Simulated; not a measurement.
Ru (hcp (Mg type)): measured values beside static-lattice DFT from the program (plane waves, PAW), each functional on its own relaxed cell.

Basis and source of the measured values:
- V: static lattice; 0 K; as given in K. Lejaeghere, V. Van Speybroeck, G. Van Oost et al., Critical reviews in solid state and materials sciences (2013), arXiv:1204.2733
- B₀: static lattice; 0 K; zero-point energy and finite temperature contributions removed; as given in Vázquez-Parga, Fernández-Martínez, Viñes, J. Chem. Theory Comput. (2023), doi:10.1021/acs.jctc.3c00612
- C11, C12, C13, C33, C44: temperature not stated; as given in Michael J. Mehl, Dimitrios A. Papaconstantopoulos, Physical review. B, Condensed matter (1996), arXiv:mtrl-th/9602003

| quantity | measured | LDA | PBE | PBE+D3(BJ) | r²SCAN | r²SCAN+D4 |
|---|---|---|---|---|---|---|
| V (Å³/atom) | 13.45 | 13.09 | 13.77 | 13.45 | 13.51 | 13.44 |
| B₀ (GPa) | 318 | – | 312 | – | 338 | – |
| C11 (GPa) | 563 | – | – | – | 608 | – |
| C12 (GPa) | 188 | – | – | – | 199 | – |
| C13 (GPa) | 168 | – | – | – | 186 | – |
| C33 (GPa) | 624 | – | – | – | 688 | – |
| C44 (GPa) | 181 | – | – | – | 197 | – |

Errors where the measurement is reduced to the static lattice: V: LDA -2.7 %, PBE 2.4 %, PBE+D3(BJ) 0.0 %, r²SCAN 0.5 %, r²SCAN+D4 0.0 %; B₀: PBE -1.9 %, r²SCAN 6.3 %.

Where the basis is not the static lattice, differences also hold thermal and zero-point effects, which the calculations leave out.

All cells were relaxed under the symmetry of their starts (and spin orders); stability against distortions was not tested throughout. Rows with no word on spin ran without spin polarisation. Scalar-relativistic: spin–orbit coupling is off unless named, which matters more the heavier the elements.

Potentials: the earlier of the program's two PAW sets. The files were generated under PBE; for other functionals the program regenerates the frozen cores, and for LDA and PBEsol the local potential too.

The program is a plane-wave DFT code.
